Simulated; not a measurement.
## Magnetic moment of antiferromagnetic (type II) rock-salt NiO: levels of theory against measurement

Reference value: 1.64 μB (measured, temperature not stated, site moment of the metal atom, antiferromagnet; as tabulated in Liu et al. (2019), arXiv:1902.05025).

### Question
What do LDA, BLYP, PBE, rVV10, PBE+U (ortho-atomic projectors), r²SCAN-D4, PBE0, r²SCAN0, Hartree–Fock give, and how far is each from the reference?

### Answer

| level (code) | value (μB) | cell (Å³/atom) | difference (μB) |
|---|---|---|---|
| LDA | 1.14 | 8.37 | -0.50 |
| BLYP | 1.38 | 9.61 | -0.26 |
| PBE | 1.37 | 9.21 | -0.27 |
| rVV10 | 1.38 | 9.39 | -0.26 |
| PBE+U (ortho-atomic projectors) | 1.68 | 9.63 | +0.04 |
| r²SCAN-D4 | 1.57 | 8.95 | -0.07 |
| PBE0 | 1.68 | 9.09 | +0.04 |
| r²SCAN0 | 1.72 | 8.99 | +0.08 |
| Hartree–Fock | 1.88 | 9.62 | +0.24 |

Once the reference is moved by up to 0.10 μB (a margin picked here for doubts on the reference and the settings, and for temperature and zero-point motion) and values within 0.02 μB count as equal, the nearest can be PBE+U (ortho-atomic projectors) (+0.04 μB), PBE0 (+0.04 μB), r²SCAN-D4 (-0.07 μB) or r²SCAN0 (+0.08 μB). Farthest off among them: LDA (-0.50 μB). The choice of the nearest holds for this reference only: other neutron measurements of NiO give moments larger by more than this margin, and the measured moment holds a sizeable orbital part that the computed spin moments lack.

Computed moments are spin moments: for ferromagnetic elements the cell's total per atom, else within a sphere about the site; measured ones can hold an orbital part. Other magnetic orders were not compared. Spin-polarised runs: LDA (opposed moments), BLYP (opposed moments), PBE (opposed moments), rVV10 (opposed moments), PBE+U (ortho-atomic projectors) (opposed moments), r²SCAN-D4 (opposed moments), PBE0 (opposed moments), r²SCAN0 (opposed moments), Hartree–Fock (opposed moments). PBE+U (ortho-atomic projectors): results with U depend on the projectors and the PAW data. PBE+U (ortho-atomic projectors) takes U_eff Ni 6.2 eV. Each level is taken at its own relaxed cell. Cutoffs and k meshes differ between the levels. The program's density-functional and Hartree–Fock values are scalar-relativistic unless marked +SOC, with PAW data made under PBE.

Differences are worked out from the printed values.

The program is a code for electronic structure.
